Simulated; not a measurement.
## KP2Rh2: computed properties

These are results of DFT PBEsol, scalar-relativistic, plane waves, PAW, not measurements.

Cutoff 420 eV; k points 14×14×14 on the computed 5-atom cell (Γ-centred); Gaussian smearing, width 0.10 eV; no spin polarisation.

The structure is relaxed at this level of theory with its symmetry kept. Whether it is the stable form of this composition wasn't checked.

```cif
data_structure
_symmetry_space_group_name_H-M 'I4/mmm'
_symmetry_Int_Tables_number 139
_cell_length_a 3.8805
_cell_length_b 3.8805
_cell_length_c 12.9055
_cell_angle_alpha 90.000
_cell_angle_beta 90.000
_cell_angle_gamma 90.000
_cell_volume 194.34
loop_
_atom_site_label
_atom_site_type_symbol
_atom_site_symmetry_multiplicity
_atom_site_Wyckoff_symbol
_atom_site_fract_x
_atom_site_fract_y
_atom_site_fract_z
_atom_site_occupancy
K1 K 2 a 0.00000 0.00000 0.00000 1
P1 P 4 e 0.00000 0.00000 0.34856 1
Rh1 Rh 4 d 0.00000 0.50000 0.25000 1
```

Task: Formation energy from the elements' standard states (uncorrected)?

Result: -0.764 eV/atom.

Task: Density of states at the Fermi level?

Result: 1.39 states/eV per cell.

Task: Löwdin character within 0.5 eV of the Fermi level?

Result: Rh 4d 48 %, P 3p 40 %, unprojected 6 %.

Task: Bulk modulus?

Result: 48 GPa.

Task: Its pressure derivative?

Result: 5.0.

Task: Bader charges (e)?

Result: K (1 in the cell) 0.77, P (2 in the cell) -0.21, Rh (2 in the cell) -0.18.

Run times: 9 of the runs behind this needed 2 s to 4.2 min of wall time each (median 2.3 min), on 1 to 4 threads of Arm Neoverse V1 or Arm Neoverse V2 (where recorded). Among them: PBEsol fixed-volume relaxation (4 runs), 2.2 to 3.3 min each on one thread; PBEsol cell relaxation, 4.2 min on one thread. The times give a sense of scale, and aren't a controlled comparison. Some hosts were shared, and the program was a development build.
